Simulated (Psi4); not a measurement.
# CH4O (SMILES CO) at TPSSh/def2-TZVP

Aim: the vertical ionisation energy of CH4O at TPSSh/def2-TZVP, from 2 runs. The job is set up through an ASE script.

The results are computed with Psi4 1.11.

**The experiment to reproduce.**

From NIST CCCBDB, for the gas: vertical ionisation energy 10.96 eV; dipole moment 1.7 D.

The runs below are set against these values where they give the same quantity.

### 1 The system as given

The species is CH4O (6 atoms), meant as a singlet with charge 0. As SMILES, `CO`. The shape is that of a PBE0-D4/def2-TZVP optimisation.

Bond lengths: C1–O2 1.409 Å, C1–H3 1.090 Å, C1–H4 1.097 Å, C1–H5 1.097 Å, O2–H6 0.959 Å. Angles: C1–O2–H6 108.5°, O2–C1–H3 107.0°, O2–C1–H4 112.4°, O2–C1–H5 112.4°, H3–C1–H4 108.1°, H3–C1–H5 108.1°, H4–C1–H5 108.6°.

### 2 The energy at TPSSh/def2-TZVP

ch4o.xyz

```xyz
6
CH4O
C     -0.088400    -0.207400    -0.275700
O     -0.165000     0.316500     1.030100
H     -0.864700    -0.968400    -0.360900
H      0.878800    -0.683600    -0.479200
H     -0.272700     0.554400    -1.043400
H      0.512100     0.988500     1.129100
```

run.py

```python
import numpy as np
from ase.calculators.psi4 import Psi4
from ase.io import read

atoms = read('ch4o.xyz')
calc = Psi4(atoms=atoms, method='tpssh', basis='def2-TZVP', memory='1600MB', num_threads=1, charge=0, multiplicity=1, label='psi4-calc')
calc.psi4.set_options({'puream': True, 'e_convergence': 1e-09, 'd_convergence': 1e-08, 'scf_type': 'pk', 'dft_radial_points': 99, 'dft_spherical_points': 590})
atoms.calc = calc

print(f'energy: {atoms.get_potential_energy():.6f} eV')
```

The run is started by

```console
python run.py
```

psi4-calc.dat, cut to the lines that bear on the results:

```text
[...]
  Running in c1 symmetry.
[...]
  Nuclear repulsion =   40.458002606553038
[...]
  Multiplicity = 1
[...]
  Nalpha       = 9
  Nbeta        = 9
[...]
    Number of basis functions: 86
[...]
   @RKS iter   1:  -115.53829216368040   -2.55919e-01   8.63890e-03 DIIS/ADIIS
[...]
   @RKS iter  10:  -115.77298944309651   -1.50635e-12   4.83158e-09 DIIS
[...]
    Orbital Energies [Eh]
    ---------------------
    Doubly Occupied:
       1A    -19.048098     2A    -10.151354     3A     -0.998600
       4A     -0.664054     5A     -0.490676     6A     -0.422042
       7A     -0.408294     8A     -0.318833     9A     -0.256064
[...]
  @RKS Final Energy:  -115.77298944309651
   => Energetics <=
    Nuclear Repulsion Energy =             40.4580026065530376
    One-Electron Energy =                -237.3171770198436548
    Two-Electron Energy =                  95.1380071654403281
    DFT Exchange-Correlation Energy =     -14.0518221952462206
    Empirical Dispersion Energy =           0.0000000000000000
    VV10 Nonlocal Energy =                  0.0000000000000000
    Total Energy =                       -115.7729894430965061
[...]
 Multipole Moments:
 ------------------------------------------------------------------------------------
     Multipole            Electronic (a.u.)      Nuclear  (a.u.)        Total (a.u.)
 ------------------------------------------------------------------------------------
 L = 1.  Multiply by 2.5417464519 to convert [e a0] to [Debye]
 Dipole X            :         -0.2017207            0.6406786            0.4389579
 Dipole Y            :          0.6004831           -0.3895885            0.2108946
 Dipole Z            :          1.7281591           -2.1569239           -0.4287649
 Magnitude           :                                                    0.6488450
[...]
```

The script printed:

```text
energy: -3150.343507 eV
```

Run time: 19 s. Hardware: 1 thread of Intel Xeon 6975P-C (Granite Rapids), shared host; peak memory 0.99 GiB.

### 3 The doublet cation: energy and gradient at UTPSSh/def2-TZVP

run.py

```python
import numpy as np
from ase.calculators.psi4 import Psi4
from ase import Atoms

atoms = Atoms(['C', 'O', 'H', 'H', 'H', 'H'], positions=[
    [-0.088400, -0.207400, -0.275700],
    [-0.165000, 0.316500, 1.030100],
    [-0.864700, -0.968400, -0.360900],
    [0.878800, -0.683600, -0.479200],
    [-0.272700, 0.554400, -1.043400],
    [0.512100, 0.988500, 1.129100],
])
calc = Psi4(atoms=atoms, method='tpssh', basis='def2-TZVP', memory='1600MB', num_threads=1, charge=1, multiplicity=2, label='calc', reference='uks')
calc.psi4.set_options({'puream': True, 'e_convergence': 1e-09, 'd_convergence': 1e-08, 'scf_type': 'pk', 'dft_radial_points': 99, 'dft_spherical_points': 590, 'maxiter': 200})
atoms.calc = calc

forces = atoms.get_forces()
print(f'energy: {atoms.get_potential_energy():.6f} eV')
print('forces / eV A^-1')
print(np.round(forces, 5))
```

The run is started by

```console
python run.py
```

calc.dat, cut to the lines that bear on the results:

```text
[...]
  Running in c1 symmetry.
[...]
  Nuclear repulsion =   40.458002606553038
[...]
  Multiplicity = 2
[...]
  Nalpha       = 9
  Nbeta        = 8
[...]
    Number of basis functions: 86
[...]
   @UKS iter   1:  -115.29225617442216   -9.88265e-03   5.21291e-03 DIIS/ADIIS
[...]
   @UKS iter  12:  -115.38101603286005   -5.49960e-12   4.46667e-09 DIIS
[...]
   @S^2 Observed:                7.544688495E-01
[...]
  @UKS Final Energy:  -115.38101603286005
   => Energetics <=
    Nuclear Repulsion Energy =             40.4580026065530376
    One-Electron Energy =                -230.9951886003309482
    Two-Electron Energy =                  88.8813012508755662
    DFT Exchange-Correlation Energy =     -13.7251312899577034
    Empirical Dispersion Energy =           0.0000000000000000
    VV10 Nonlocal Energy =                  0.0000000000000000
    Total Energy =                       -115.3810160328600460
[...]
 Multipole Moments:
 ------------------------------------------------------------------------------------
     Multipole            Electronic (a.u.)      Nuclear  (a.u.)        Total (a.u.)
 ------------------------------------------------------------------------------------
 L = 1.  Multiply by 2.5417464519 to convert [e a0] to [Debye]
 Dipole X            :         -0.0483205            0.6406786            0.5923581
 Dipole Y            :          0.6967641           -0.3895885            0.3071756
 Dipole Z            :          1.6255456           -2.1569239           -0.5313783
 Magnitude           :                                                    0.8529993
[...]
  -Total Gradient:
     Atom            X                  Y                   Z
    ------   -----------------  -----------------  -----------------
       1        0.034606754995     0.025670102317    -0.014879293973
       2        0.010407453941     0.020949492453     0.024971607814
       3        0.000386636676    -0.001308965222    -0.003427737609
       4       -0.016080921823    -0.006694028265    -0.000369059590
       5       -0.008429859783    -0.014862292619     0.003384669186
       6       -0.020889567760    -0.023754050868    -0.009680394442
[...]
```

Standard output:

```text
energy: -3139.677367 eV
forces / eV A^-1
[[-1.77955 -1.32001  0.76512]
 [-0.53517 -1.07727 -1.28409]
 [-0.01988  0.06731  0.17626]
 [ 0.82691  0.34422  0.01898]
 [ 0.43348  0.76425 -0.17405]
 [ 1.07418  1.22148  0.49779]]
```

It took 40 s on 1 thread of Intel Xeon 6975P-C (Granite Rapids), shared host; peak memory 0.99 GiB.

### 4 Results

Level: TPSSh/def2-TZVP.

| quantity | value |
| --- | --- |
| singlet CH4O: total energy | -115.77299 Eh |
| singlet CH4O: dipole moment | 1.65 D |
| singlet CH4O: HOMO energy | -6.97 eV |
| singlet CH4O: LUMO energy | 0.82 eV |
| singlet CH4O: HOMO–LUMO gap | 7.78 eV |
| doublet cation: total energy | -115.38102 Eh |
| doublet cation: HOMO energy (highest over α and β) | -17.41 eV |
| doublet cation: LUMO energy (lowest over α and β) | -14.32 eV |
| doublet cation: ⟨S²⟩ | 0.754 |
| doublet cation: largest force on an atom | 2.344 eV/Å |
| vertical ionisation energy (to the doublet cation) | 10.666 eV |

**Reading.** Removing an electron at fixed nuclei costs 10.67 eV (246 kcal/mol). −ε(HOMO) before ionisation, 6.97 eV, is 3.70 eV below this ionisation energy. The measured vertical value is 10.96 eV (NIST CCCBDB): this level is 0.29 eV (2.7 %) too low. At TPSSh/def2-TZVP: The measured dipole moment is 1.70 D (NIST CCCBDB); the computed value is 0.05 D (3.0 %) too low.
